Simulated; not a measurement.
# AlH3+ (doublet): from Hartree-Fock to the top rungs, cc-pVDZ

Aim: climb from Hartree-Fock through coupled cluster and multireference methods for AlH3+ (doublet) at one geometry and basis, and see what each rung misses.

Program: an electronic-structure code, Gaussian basis. Level of theory: cc-pVDZ, core rule «outside noble gas», up to 5 orbitals frozen. These are calculated values, not measurements.

Plan: UHF; CCSD(T) on ROHF; CCSD(T) on UHF; BCCD(T) on ROHF; CISD; CCSDT(Q) on ROHF; CCSDT(Q) on UHF; CISDTQ; CASSCF and MRCISD+Q, 5 electrons in 7 orbitals; CASSCF and NEVPT2, 5 electrons in 7 orbitals; Full CI.

25 further runs of the same task are left out: 8 for a known fault of the program, 6 that didn't finish, 11 set aside as unsound or not needed.

## 1. What is computed

The geometry is a PBE0/def2-TZVP stationary point (not a proven minimum) of the parent state, kept for this charge and spin.

4 atoms, charge 1, spin multiplicity 2.

Atoms are counted from 1 here; the program's logs count them from 0.

Bond lengths: Al1–H2 1.586 Å, Al1–H3 1.586 Å, Al1–H4 1.586 Å. Angles: H2–Al1–H3 120.0°, H2–Al1–H4 120.0°, H3–Al1–H4 120.0°.

In the tables R marks a restricted open-shell determinant and U an unrestricted one; 'valence' is the active space of 5 electrons in 7 orbitals; energies count from the table's Hartree-Fock row.

## 2. UHF

Input file in.yaml:

```yaml
crystal:
  periodic: [false, false, false]
  atoms:
    - {symbol: Al, position_ang: [0.000000, 0.000000, 0.000000]}
    - {symbol: H, position_ang: [1.585776, 0.015051, -0.000083]}
    - {symbol: H, position_ang: [-0.805923, 1.365794, -0.002790]}
    - {symbol: H, position_ang: [-0.779853, -1.380845, 0.002873]}
basis:
  gaussian: {orbitals: cc-pVDZ}
total_charge: 1
magnetization: {spin_polarized: true, initial_magnetization: 1}
hamiltonian: {xc: hf}
output: {orbitals: {seedname: orbitals}}
```

Command:

```
dft run in.yaml --threads 1 --pin off --events-out ev --progress --plain --max-ram 2393MiB
```

Standard output:

```text
Functional definition: HF
  name "HF"
  cite "Fock, Z. Phys. 61, 126 (1930) doi:10.1007/BF01340294"
  parent pbe
  exchange = exact_x
  correlation = 0
308 factors; integrals over basis functions are off by at most 1.0e-3 eV
mean field evaluation 1: about -6617.9999 eV, gradient 7.5e0 eV
mean field evaluation 2: about -6618.0005 eV, gradient 7.5e0 eV
mean field evaluation 4: about -6618.8616 eV, gradient 1.2e0 eV
mean field evaluation 8: about -6618.8972 eV, gradient 3.1e-4 eV
mean field evaluation 16: about -6614.8562 eV, gradient 1.6e1 eV
mean field evaluation 32: about -6618.6449 eV, gradient 2.2e0 eV
mean field evaluation 64: about -6618.8898 eV, gradient 1.5e-1 eV
mean field evaluation 96: about -6618.8972 eV, gradient 1.9e-4 eV
mean field -6618.89719240 eV, -243.2399853709 hartree, gradient 2.9e-6 eV, S^2 0.842125; 3 other end points of the search recorded, 0 dependent functions left out
reference -6618.89719240 eV, -243.2399853709 hartree; 8, 7 occupied and 25, 26 virtual orbitals, 308 factors
Total energy: -6618.89719240 eV, -243.2399853709 hartree
```

Run time: 0.33 s. Hardware: 1 thread of Intel Xeon Platinum 8375C at 2.90GHz, shared host.

From the report: ⟨S²⟩ of the determinant 0.842 (pure doublet: 0.75).

## 3. CCSD(T) on ROHF

Changes to in.yaml since step 2:

```diff
@@ -10,4 +10,4 @@
 total_charge: 1
-magnetization: {spin_polarized: true, initial_magnetization: 1}
-hamiltonian: {xc: hf}
-output: {orbitals: {seedname: orbitals}}
+magnetization: {spin_polarized: false, initial_magnetization: 1}
+correlation: {method: ccsd_t, electrons: outside_noble_gas}
+output: {forces: true}
```

The command is unchanged.

Standard output (excerpt; [...] marks lines left out):

```text
Functional definition: HF
  name "HF"
  cite "Fock, Z. Phys. 61, 126 (1930) doi:10.1007/BF01340294"
  parent pbe
[...]
308 factors; integrals over basis functions are off by at most 1.0e-3 eV
[...]
mean field -6618.78546170 eV, -243.2358793436 hartree, gradient 1.9e-6 eV, S^2 0.750000; 6 other end points of the search recorded, 0 dependent functions left out
[...]
determinant -6618.78546170 eV, -243.2358793436 hartree, with singles and doubles -6621.05007944 eV, -243.3191025103 hartree
determinant -6618.45209265 eV, -243.2236282571 hartree, with singles and doubles -6621.09574993 eV, -243.3207808700 hartree
determinant -6618.78546170 eV, -243.2358793436 hartree, with singles and doubles -6621.04933144 eV, -243.3190750222 hartree
determinant -6618.45209265 eV, -243.2236282571 hartree, with singles and doubles -6621.05622519 eV, -243.3193283626 hartree
5 core orbitals not correlated: weight in the atoms' cores, before any rotation towards them, 1.000 or more for the frozen orbitals, at most 0.000 for the correlated occupied ones
reference -6618.45209265 eV, -243.2236282571 hartree; 3, 2 occupied and 25, 26 virtual orbitals, 308 factors
second order -1.76111710 eV of doubles, -0.19230204 eV of singles
cycle   1  -2.60413330 eV  change   -7.6e-7 eV  update   3.6e-6
[...]
cycle   9  -2.60413338 eV  change    1.2e-7 eV  update   3.8e-7
perturbative correction -0.04132711 eV, -0.0015187432 hartree
[...]
Total energy: -6621.09755314 eV, -243.3208471369 hartree
Atom 0 at     0.000000     0.000000     0.000000 Å, force     3.240667     0.030800    -0.000170 eV/Å
Atom 1 at     1.585776     0.015051    -0.000083 Å, force    -0.359641    -0.003425     0.000019 eV/Å
Atom 2 at    -0.805923     1.365794    -0.002790 Å, force    -1.448850     0.864835    -0.001736 eV/Å
Atom 3 at    -0.779853    -1.380845     0.002873 Å, force    -1.432176    -0.892209     0.001887 eV/Å
Dipole moment:    -0.381193    -0.003623     0.000020 e Å
```

It took 1.8 s on 1 thread of Intel Xeon Platinum 8375C at 2.90GHz, shared host.

From the report: correlation -2.6455 eV; T1 0.037; largest double amplitude 0.10.

## 4. CCSD(T) on UHF

Changes to in.yaml since step 3:

```diff
@@ -10,3 +10,3 @@
 total_charge: 1
-magnetization: {spin_polarized: false, initial_magnetization: 1}
+magnetization: {spin_polarized: true, initial_magnetization: 1}
 correlation: {method: ccsd_t, electrons: outside_noble_gas}
```

Same command.

Standard output (excerpt; [...] marks lines left out):

```text
Functional definition: HF
  name "HF"
  cite "Fock, Z. Phys. 61, 126 (1930) doi:10.1007/BF01340294"
  parent pbe
[...]
308 factors; integrals over basis functions are off by at most 1.0e-3 eV
[...]
mean field -6618.89719240 eV, -243.2399853709 hartree, gradient 2.3e-6 eV, S^2 0.842125; 7 other end points of the search recorded, 0 dependent functions left out
determinant -6618.89719240 eV, -243.2399853709 hartree, with singles and doubles -6621.08099388 eV, -243.3202385952 hartree
determinant -6618.88911549 eV, -243.2396885502 hartree, with singles and doubles -6621.05924800 eV, -243.3194394489 hartree
determinant -6618.89719240 eV, -243.2399853709 hartree, with singles and doubles -6621.06470712 eV, -243.3196400677 hartree
determinant -6618.88911549 eV, -243.2396885502 hartree, with singles and doubles -6621.05342034 eV, -243.3192252863 hartree
5 core orbitals not correlated: weight in the atoms' cores, before any rotation towards them, 1.000 or more for the frozen orbitals, at most 0.000 for the correlated occupied ones
reference -6618.89719240 eV, -243.2399853709 hartree; 3, 2 occupied and 25, 26 virtual orbitals, 308 factors
second order -1.48534181 eV of doubles, -0.00000000 eV of singles
cycle   1  -2.16751488 eV  change   -1.6e-7 eV  update   2.7e-6
[...]
cycle   7  -2.16751429 eV  change   -9.6e-9 eV  update   2.1e-8
perturbative correction -0.03343134 eV, -0.0012285790 hartree
[...]
Total energy: -6621.09813802 eV, -243.3208686308 hartree
Atom 0 at     0.000000     0.000000     0.000000 Å, force     3.241086     0.030762    -0.000170 eV/Å
Atom 1 at     1.585776     0.015051    -0.000083 Å, force    -0.361156    -0.003428     0.000019 eV/Å
Atom 2 at    -0.805923     1.365794    -0.002790 Å, force    -1.448300     0.864529    -0.001735 eV/Å
Atom 3 at    -0.779853    -1.380845     0.002873 Å, force    -1.431630    -0.891863     0.001886 eV/Å
Dipole moment:    -0.381328    -0.003619     0.000020 e Å
```

Wall time 2 s (1 thread of Intel Xeon Platinum 8375C at 2.90GHz, shared host).

From the report: ⟨S²⟩ of the determinant 0.842 (pure doublet: 0.75); correlation -2.2009 eV; T1 0.031; largest double amplitude 0.10.

## 5. BCCD(T) on ROHF

Changes to in.yaml since step 4:

```diff
@@ -10,4 +10,3 @@
 total_charge: 1
-magnetization: {spin_polarized: true, initial_magnetization: 1}
-correlation: {method: ccsd_t, electrons: outside_noble_gas}
-output: {forces: true}
+magnetization: {spin_polarized: false, initial_magnetization: 1}
+correlation: {method: bccd_t, electrons: outside_noble_gas}
```

Same command.

Standard output (excerpt; [...] marks lines left out):

```text
Functional definition: HF
  name "HF"
  cite "Fock, Z. Phys. 61, 126 (1930) doi:10.1007/BF01340294"
  parent pbe
[...]
308 factors; integrals over basis functions are off by at most 1.0e-3 eV
[...]
mean field -6618.78546170 eV, -243.2358793436 hartree, gradient 1.9e-6 eV, S^2 0.750000; 6 other end points of the search recorded, 0 dependent functions left out
[...]
determinant -6618.78546170 eV, -243.2358793436 hartree, with singles and doubles -6621.05007944 eV, -243.3191025103 hartree
determinant -6618.45209265 eV, -243.2236282571 hartree, with singles and doubles -6621.09574993 eV, -243.3207808700 hartree
determinant -6618.78546170 eV, -243.2358793436 hartree, with singles and doubles -6621.04933144 eV, -243.3190750222 hartree
determinant -6618.45209265 eV, -243.2236282571 hartree, with singles and doubles -6621.05622519 eV, -243.3193283626 hartree
5 core orbitals not correlated: weight in the atoms' cores, before any rotation towards them, 1.000 or more for the frozen orbitals, at most 0.000 for the correlated occupied ones
reference -6618.45209265 eV, -243.2236282571 hartree; 3, 2 occupied and 25, 26 virtual orbitals, 308 factors
second order -1.76111710 eV of doubles, -0.19230204 eV of singles
cycle   1  -2.61344362 eV  change   -9.3e-3 eV  update   5.0e-3
[...]
cycle   8  -2.60768571 eV  change   -3.0e-8 eV  update   5.1e-6
perturbative correction -0.03773273 eV, -0.0013866521 hartree
Total energy: -6621.09751109 eV, -243.3208455916 hartree
```

Wall time 1.6 s (1 thread of Intel Xeon Platinum 8375C at 2.90GHz, shared host).

From the report: correlation -2.6454 eV; largest double amplitude 0.10.

## 6. CISD

Changes to in.yaml since step 5:

```diff
@@ -11,2 +11,2 @@
 magnetization: {spin_polarized: false, initial_magnetization: 1}
-correlation: {method: bccd_t, electrons: outside_noble_gas}
+correlation: {active_space: {ras: {orbitals: [2, 1, 25], electrons: 5, max_holes: 2, max_particles: 2}, fixed_orbitals: true}}
```

Same command.

Standard output:

```text
Functional definition: HF
  name "HF"
  cite "Fock, Z. Phys. 61, 126 (1930) doi:10.1007/BF01340294"
  parent pbe
  exchange = exact_x
  correlation = 0
308 factors; integrals over basis functions are off by at most 1.0e-3 eV
mean field evaluation 1: about -6617.9639 eV, gradient 8.3e0 eV
mean field evaluation 2: about -6617.9645 eV, gradient 8.3e0 eV
mean field evaluation 4: about -6618.4517 eV, gradient 2.6e-1 eV
mean field evaluation 8: about -6618.4521 eV, gradient 2.7e-4 eV
mean field evaluation 16: about -6618.7851 eV, gradient 1.6e-1 eV
mean field evaluation 32: about -6618.7853 eV, gradient 8.3e-2 eV
mean field -6618.78546170 eV, -243.2358793436 hartree, gradient 1.9e-6 eV, S^2 0.750000; 5 other end points of the search recorded, 0 dependent functions left out
reference -6618.78546170 eV, -243.2358793436 hartree; 8, 7 occupied and 25, 26 virtual orbitals, 308 factors
state -6620.98332229 eV, -243.3166492303 hartree
Total energy: -6620.98332229 eV, -243.3166492303 hartree
```

Wall time 0.6 s (1 thread of Intel Xeon Platinum 8375C at 2.90GHz, shared host).

From the report: 4,222 determinants.

## 7. CCSDT(Q) on ROHF

Changes to in.yaml since step 6:

```diff
@@ -11,2 +11,2 @@
 magnetization: {spin_polarized: false, initial_magnetization: 1}
-correlation: {active_space: {ras: {orbitals: [2, 1, 25], electrons: 5, max_holes: 2, max_particles: 2}, fixed_orbitals: true}}
+correlation: {method: ccsdt_q, electrons: outside_noble_gas}
```

The command is unchanged.

Standard output (excerpt; [...] marks lines left out):

```text
Functional definition: HF
  name "HF"
  cite "Fock, Z. Phys. 61, 126 (1930) doi:10.1007/BF01340294"
  parent pbe
[...]
595 factors; integrals over basis functions are off by at most 2.2e-7 eV
[...]
mean field -6618.78550687 eV, -243.2358810034 hartree, gradient 2.3e-6 eV, S^2 0.750000; 6 other end points of the search recorded, 0 dependent functions left out
[...]
determinant -6618.78550687 eV, -243.2358810034 hartree, with singles and doubles -6621.05014278 eV, -243.3191048380 hartree
determinant -6618.45213754 eV, -243.2236299065 hartree, with singles and doubles -6621.09581270 eV, -243.3207831767 hartree
determinant -6618.78550687 eV, -243.2358810034 hartree, with singles and doubles -6621.04937886 eV, -243.3190767648 hartree
determinant -6618.45213754 eV, -243.2236299065 hartree, with singles and doubles -6621.05627207 eV, -243.3193300855 hartree
5 core orbitals not correlated: weight in the atoms' cores, before any rotation towards them, 1.000 or more for the frozen orbitals, at most 0.000 for the correlated occupied ones
reference -6618.45213754 eV, -243.2236299065 hartree; 3, 2 occupied and 25, 26 virtual orbitals, 595 factors
second order -1.76115807 eV of doubles, -0.19230260 eV of singles
cycle   1  -2.39125523 eV  change   -4.3e-1 eV  update   6.1e-2
[...]
cycle  15  -2.66090444 eV  change   -6.5e-8 eV  update   1.6e-7
perturbative correction -0.00076827 eV, -0.0000282333 hartree
Total energy: -6621.11381024 eV, -243.3214445743 hartree
```

It took 4.1 s on 1 thread of Intel Xeon Platinum 8375C at 2.90GHz, shared host.

From the report: correlation -2.6617 eV; T1 0.037; largest double amplitude 0.11.

(Continued in part 2 of 2.)
